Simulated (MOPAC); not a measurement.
Input for MOPAC: PM6 on C2H2 (SMILES C#C).

```
PM6 1SCF PRECISE CHARGE=0 THREADS=1
C2H2

C      0.12251632 1    -0.34976199 1     4.41399030 1
C     -0.14871892 1    -0.18096305 1     3.26044189 1
H      0.36636887 1    -0.50001892 1     5.43730785 1
H     -0.38835843 1    -0.03134955 1     2.23588214 1
```

Output:

```
*******************************************************************************
 **                                                                           **
 **                              MOPAC v23.2.5                                **
 **                                                                           **
 *******************************************************************************
 ** MOPAC's Digital Object Identifier: https://doi.org/10.5281/zenodo.6511958 **
 **                                                                           **
 ** Please cite the open-source release paper for use of this MOPAC version:  **
 ** J. E. Moussa and J. J. P. Stewart (2026)                                  **
 ** MOPAC: An open-source semiempirical molecular orbital program             **
 ** J. Open Source Softw., 11(119), 8025, https://doi.org/10.21105/joss.08025 **
 *******************************************************************************

                              PM6 CALCULATION RESULTS

 *******************************************************************************
 *  PM6        - The PM6 Hamiltonian to be used
 *
 *
 *
 *                 CHARGE ON SYSTEM = 0
 *
 *
 *
 *  PRECISE    - TIGHTER CRITERIA TO BE USED
 *  1SCF       - DO 1 SCF AND THEN STOP
 *  THREADS=1  - MULTI-THREADING NOT USED
 *  T=         - A TIME OF 172800.0 SECONDS REQUESTED
 *  DUMP=N     - RESTART FILE WRITTEN EVERY 7200.0 SECONDS REQUESTED
 *******************************************************************************
PM6 1SCF PRECISE CHARGE=0 THREADS=1
 C2H2

   ATOM   CHEMICAL          X               Y               Z
  NUMBER   SYMBOL      (ANGSTROMS)     (ANGSTROMS)     (ANGSTROMS)

     1       C          0.12251632  *  -0.34976199  *   4.41399030  *
     2       C         -0.14871892  *  -0.18096305  *   3.26044189  *
     3       H          0.36636887  *  -0.50001892  *   5.43730785  *
     4       H         -0.38835843  *  -0.03134955  *   2.23588214  *



          CARTESIAN COORDINATES

    NO.       ATOM           X           Y           Z

     1         C          0.1225     -0.3498      4.4140
     2         C         -0.1487     -0.1810      3.2604
     3         H          0.3664     -0.5000      5.4373
     4         H         -0.3884     -0.0313      2.2359

 General Reference for PM6:
 "Optimization of Parameters for Semiempirical Methods V: Modification of NDDO Approximations
 and Application to 70 Elements", J. J. P. Stewart, J. Mol. Mod., 13, 1173-1213 (2007)
 URL: https://link.springer.com/article/10.1007/s00894-007-0233-4

           Empirical Formula: C2 H2  =     4 atoms



      MOLECULAR POINT GROUP   :   D*h


      RHF CALCULATION, NO. OF DOUBLY OCCUPIED LEVELS = 5


 -------------------------------------------------------------------------------
 PM6 1SCF PRECISE CHARGE=0 THREADS=1
 C2H2



     1SCF WAS SPECIFIED, SO BFGS WAS NOT USED
     SCF FIELD WAS ACHIEVED


                              PM6 CALCULATION
                                                       MOPAC v23.2.5 Linux




          FINAL HEAT OF FORMATION =         57.29291 KCAL/MOL =     239.71353 KJ/MOL


          COSMO AREA              =         66.94 SQUARE ANGSTROMS
          COSMO VOLUME            =         49.41 CUBIC ANGSTROMS

          IONIZATION POTENTIAL    =         11.578847 EV
          HOMO LUMO ENERGIES (EV) =        -11.579  1.712
          NO. OF FILLED LEVELS    =          5
          MOLECULAR WEIGHT        =         26.0378         POINT GROUP:  D*h

          MOLECULAR DIMENSIONS (Angstroms)

            Atom       Atom       Distance
            H     4    H     3     3.32241
            C     1    H     3     0.00256
            H     4    C     2     0.00005


          SCF CALCULATIONS        =          1





   ATOM   CHEMICAL          X               Y               Z
  NUMBER   SYMBOL      (ANGSTROMS)     (ANGSTROMS)     (ANGSTROMS)

     1       C          0.12251632  *  -0.34976199  *   4.41399030  *
     2       C         -0.14871892  *  -0.18096305  *   3.26044189  *
     3       H          0.36636887  *  -0.50001892  *   5.43730785  *
     4       H         -0.38835843  *  -0.03134955  *   2.23588214  *

                             CARTESIAN COORDINATES

   1    C        0.122516320    -0.349761990     4.413990300
   2    C       -0.148718920    -0.180963050     3.260441890
   3    H        0.366368870    -0.500018920     5.437307850
   4    H       -0.388358430    -0.031349550     2.235882140


           Empirical Formula: C2 H2  =     4 atoms



      MOLECULAR POINT GROUP   :   D*h


                  EIGENVALUES
 -26.48735 -19.77985 -15.56268 -11.57885 -11.57885   1.71206   1.71208   5.07465
   6.24966   7.04883


              NET ATOMIC CHARGES AND DIPOLE CONTRIBUTIONS

  ATOM NO.   TYPE          CHARGE      No. of ELECS.   s-Pop       p-Pop
    1          C          -0.197948        4.1979     1.15829     3.03966
    2          C          -0.197961        4.1980     1.15832     3.03964
    3          H           0.197938        0.8021     0.80206
    4          H           0.197971        0.8020     0.80203
 DIPOLE           X         Y         Z       TOTAL
 POINT-CHG.     0.004    -0.001    -0.001     0.004
 HYBRID         0.000    -0.000    -0.000     0.000
 SUM            0.004    -0.001    -0.001     0.005


          ATOMIC ORBITAL ELECTRON POPULATIONS

     Atom    s        px        py        pz
    1  C   1.15829   1.00202   1.00079   1.03684
    2  C   1.15832   1.00212   1.00079   1.03673
    3  H   0.80206
    4  H   0.80203

 **********************
 *                    *
 * JOB ENDED NORMALLY *
 *                    *
 **********************




 == MOPAC DONE ==
```

The run finished.

Cost: around 0.020 core-seconds (rough).
